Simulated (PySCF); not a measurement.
PySCF input (TPSS/def2-TZVPD):

```python
from pyscf import gto, scf, dft

mol = gto.M(
    atom='''
    S    -0.00000000   -0.00000000   -0.07935692
    H     0.00000000    0.00000000    1.26971067
    ''',
    basis='def2-tzvpd',
    charge=-1,
    spin=0,
    verbose=4,
)

mf = dft.RKS(mol, xc='tpss').density_fit(auxbasis='def2-universal-jkfit')
mf.grids.level = 3
mf.conv_tol = 1e-9
mf.max_cycle = 100
mf.max_memory = 1500
mf.kernel()
if not mf.converged:
    mf = mf.newton()
    mf.kernel(mf.make_rdm1())
mf.analyze()
```

Output:

```
PySCF version 2.14.0

[INPUT] verbose = 4
[INPUT] num. atoms = 2
[INPUT] num. electrons = 18
[INPUT] charge = -1
[INPUT] spin (= nelec alpha-beta = 2S) = 0
[INPUT] symmetry False subgroup None
[INPUT] Mole.unit = angstrom
[INPUT] Symbol           X                Y                Z      unit          X                Y                Z       unit  Magmom
[INPUT]  1 S      0.000000000000   0.000000000000  -0.079356920000 AA    0.000000000000   0.000000000000  -0.149962844889 Bohr   0.0
[INPUT]  2 H      0.000000000000   0.000000000000   1.269710670000 AA    0.000000000000   0.000000000000   2.399405423738 Bohr   0.0

nuclear repulsion = 6.27606462232185
number of shells = 21
number of NR pGTOs = 83
number of NR cGTOs = 55
basis = def2-tzvpd
ecp = {}

******** <class 'pyscf.df.df_jk.DFRKS'> ********
method = DFRKS
initial guess = minao
damping factor = 0
level_shift factor = 0
DIIS = <class 'pyscf.scf.diis.CDIIS'>
diis_start_cycle = 1
diis_space = 8
diis_damp = 0
SCF conv_tol = 1e-09
SCF conv_tol_grad = None
SCF max_cycles = 100
direct_scf = False
XC library pyscf.dft.libxc version 7.1.2
    S. Lehtola, C. Steigemann, M. J. T. Oliveira, and M. A. L. Marques,  SoftwareX 7, 1–5 (2018)
XC functionals = tpss
    J. Tao, J. P. Perdew, V. N. Staroverov, and G. E. Scuseria,  Phys. Rev. Lett. 91, 146401 (2003)
    J. P. Perdew, J. Tao, V. N. Staroverov, and G. E. Scuseria,  J. Chem. Phys. 120, 6898 (2004)
    J. Tao, J. P. Perdew, V. N. Staroverov, and G. E. Scuseria,  Phys. Rev. Lett. 91, 146401 (2003)
    J. P. Perdew, J. Tao, V. N. Staroverov, and G. E. Scuseria,  J. Chem. Phys. 120, 6898 (2004)
radial grids:
    Treutler-Ahlrichs [JCP 102, 346 (1995); DOI:10.1063/1.469408] (M4) radial grids

becke partition: Becke, JCP 88, 2547 (1988); DOI:10.1063/1.454033
pruning grids: <function nwchem_prune>
grids dens level: 3
symmetrized grids: False
atomic radii adjust function: <function treutler_atomic_radii_adjust>
small_rho_cutoff = 0
Set gradient conv threshold to 3.16228e-05
Initial guess from minao.
tot grids = 28688
init E= -398.710404785379
  HOMO = -0.272755276127375  LUMO = -0.0267178634466489  gap/eV = 6.69502
cycle= 1 E= -398.778419213134  delta_E= -0.068  |g|= 0.424  |ddm|= 0.889
  HOMO = 0.146550112795487  LUMO = 0.185881663632184  gap/eV = 1.07027
cycle= 2 E= -398.294201200597  delta_E= 0.484  |g|= 1.13  |ddm|= 2.04
  HOMO = 0.0189916815019426  LUMO = 0.152520930614067  gap/eV = 3.63352
cycle= 3 E= -398.861023341512  delta_E= -0.567  |g|= 0.0258  |ddm|= 1.62
  HOMO = 0.0357803142505811  LUMO = 0.16081953098096  gap/eV = 3.40249
cycle= 4 E= -398.861204518785  delta_E= -0.000181  |g|= 0.0113  |ddm|= 0.103
  HOMO = 0.0332229944306547  LUMO = 0.159793861256887  gap/eV = 3.44417
cycle= 5 E= -398.861253351662  delta_E= -4.88e-05  |g|= 0.00381  |ddm|= 0.0182
  HOMO = 0.0331001615617688  LUMO = 0.159973378170703  gap/eV = 3.45240
cycle= 6 E= -398.861257985529  delta_E= -4.63e-06  |g|= 0.00189  |ddm|= 0.00438
  HOMO = 0.0329680531208646  LUMO = 0.159888779275335  gap/eV = 3.45369
cycle= 7 E= -398.861259194938  delta_E= -1.21e-06  |g|= 0.000189  |ddm|= 0.0014
  HOMO = 0.0329389571311508  LUMO = 0.159866989236327  gap/eV = 3.45389
cycle= 8 E= -398.861259207086  delta_E= -1.21e-08  |g|= 4.52e-05  |ddm|= 0.000171
  HOMO = 0.0329277881077694  LUMO = 0.159861789627275  gap/eV = 3.45405
cycle= 9 E= -398.861259207953  delta_E= -8.66e-10  |g|= 4.62e-06  |ddm|= 5.28e-05
  HOMO = 0.0329256717440365  LUMO = 0.159860785640432  gap/eV = 3.45408
Extra cycle  E= -398.861259207941  delta_E= 1.21e-11  |g|= 7.72e-06  |ddm|= 1.22e-05
converged SCF energy = -398.861259207941
**** SCF Summaries ****
Total Energy =                        -398.861259207940805
Nuclear Repulsion Energy =               6.276064622321853
One-electron Energy =                 -567.969895136275454
Two-electron Energy =                  162.832571306012795
Two-electron Coulomb Energy =          189.068262107566937
DFT Exchange-Correlation Energy =      -26.235690801554135
HOMO-LUMO gap [eV] =                     3.454080383727481
**** MO energy ****
MO #1   energy= -88.0742356822059  occ= 2
MO #2   energy= -7.45353804730298  occ= 2
MO #3   energy= -5.43441890928177  occ= 2
MO #4   energy= -5.42712882025385  occ= 2
MO #5   energy= -5.42712882025384  occ= 2
MO #6   energy= -0.374891812405771 occ= 2
MO #7   energy= -0.0985147235197843 occ= 2
MO #8   energy= 0.0329256717440235 occ= 2
MO #9   energy= 0.0329256717440365 occ= 2
MO #10  energy= 0.159860785640432  occ= 0
MO #11  energy= 0.175805775822254  occ= 0
MO #12  energy= 0.175861704019463  occ= 0
MO #13  energy= 0.175861704019468  occ= 0
MO #14  energy= 0.255920084949455  occ= 0
MO #15  energy= 0.315611666114625  occ= 0
MO #16  energy= 0.315611666114631  occ= 0
MO #17  energy= 0.331682841055993  occ= 0
MO #18  energy= 0.331682848158346  occ= 0
MO #19  energy= 0.386553817265415  occ= 0
MO #20  energy= 0.406821571960851  occ= 0
MO #21  energy= 0.436663193665683  occ= 0
MO #22  energy= 0.436663193665694  occ= 0
MO #23  energy= 0.562241115229831  occ= 0
MO #24  energy= 0.617070288167318  occ= 0
MO #25  energy= 0.617070288167331  occ= 0
MO #26  energy= 0.652726769676402  occ= 0
MO #27  energy= 0.690886942903489  occ= 0
MO #28  energy= 0.690886942903521  occ= 0
MO #29  energy= 0.718022629614456  occ= 0
MO #30  energy= 0.718022774795172  occ= 0
MO #31  energy= 0.899544692971482  occ= 0
MO #32  energy= 1.15077529036003   occ= 0
MO #33  energy= 1.67150965557722   occ= 0
MO #34  energy= 1.67150965557725   occ= 0
MO #35  energy= 1.7794420114808    occ= 0
MO #36  energy= 1.82082276416032   occ= 0
MO #37  energy= 1.82082276416033   occ= 0
MO #38  energy= 1.83421509811445   occ= 0
MO #39  energy= 1.83421528190691   occ= 0
MO #40  energy= 1.90538437287866   occ= 0
MO #41  energy= 1.90538493824838   occ= 0
MO #42  energy= 1.92613500120252   occ= 0
MO #43  energy= 1.92613500120254   occ= 0
MO #44  energy= 2.01002651896265   occ= 0
MO #45  energy= 2.14319855301233   occ= 0
MO #46  energy= 2.14319855301234   occ= 0
MO #47  energy= 2.21866044789929   occ= 0
MO #48  energy= 2.44066702326389   occ= 0
MO #49  energy= 2.4406670232639    occ= 0
MO #50  energy= 2.92444981898099   occ= 0
MO #51  energy= 3.23065515052855   occ= 0
MO #52  energy= 9.06968312941323   occ= 0
MO #53  energy= 9.06968312941328   occ= 0
MO #54  energy= 9.1505586349768    occ= 0
MO #55  energy= 19.0848926688308   occ= 0
 ** Mulliken pop on meta-lowdin orthogonal AOs  **
 ** Mulliken pop  **
pop of  0 S 1s            1.99999
pop of  0 S 2s            1.99972
pop of  0 S 3s            1.84026
pop of  0 S 4s            0.00802
pop of  0 S 5s            0.00031
pop of  0 S 6s            0.00003
pop of  0 S 2px           1.99989
pop of  0 S 2py           1.99989
pop of  0 S 2pz           1.99983
pop of  0 S 3px           1.93930
pop of  0 S 3py           1.93930
pop of  0 S 3pz           1.18142
pop of  0 S 4px           0.03834
pop of  0 S 4py           0.03834
pop of  0 S 4pz           0.00246
pop of  0 S 5px           0.00748
pop of  0 S 5py           0.00748
pop of  0 S 5pz           0.00096
pop of  0 S 6px           0.00120
pop of  0 S 6py           0.00120
pop of  0 S 6pz           0.00004
pop of  0 S 7px           0.00061
pop of  0 S 7py           0.00061
pop of  0 S 7pz           0.00006
pop of  0 S 3dxy          0.00000
pop of  0 S 3dyz          0.00107
pop of  0 S 3dz^2         0.01013
pop of  0 S 3dxz          0.00107
pop of  0 S 3dx2-y2       0.00000
pop of  0 S 4dxy          0.00000
pop of  0 S 4dyz          0.00003
pop of  0 S 4dz^2         0.00029
pop of  0 S 4dxz          0.00003
pop of  0 S 4dx2-y2       0.00000
pop of  0 S 5dxy          0.00000
pop of  0 S 5dyz          0.00000
pop of  0 S 5dz^2         0.00026
pop of  0 S 5dxz          0.00000
pop of  0 S 5dx2-y2       0.00000
pop of  0 S 4f-3          0.00000
pop of  0 S 4f-2          0.00000
pop of  0 S 4f-1          0.00027
pop of  0 S 4f+0          0.00054
pop of  0 S 4f+1          0.00027
pop of  0 S 4f+2          0.00000
pop of  0 S 4f+3          0.00000
pop of  1 H 1s            0.94462
pop of  1 H 2s            0.00626
pop of  1 H 3s            0.00080
pop of  1 H 2px           0.00658
pop of  1 H 2py           0.00658
pop of  1 H 2pz           0.00143
pop of  1 H 3px           0.00522
pop of  1 H 3py           0.00522
pop of  1 H 3pz           0.00257
 ** Mulliken atomic charges  **
charge of    0S =     -1.02071
charge of    1H =      0.02071

WARN: System has nonzero charge -1; the dipole moment is origin-dependent.
Location of origin: [0. 0. 0.]

Dipole moment(X, Y, Z, Debye): -0.00000,  0.00000,  0.51388
```

Whether it binds its extra electron was not tested at this geometry.
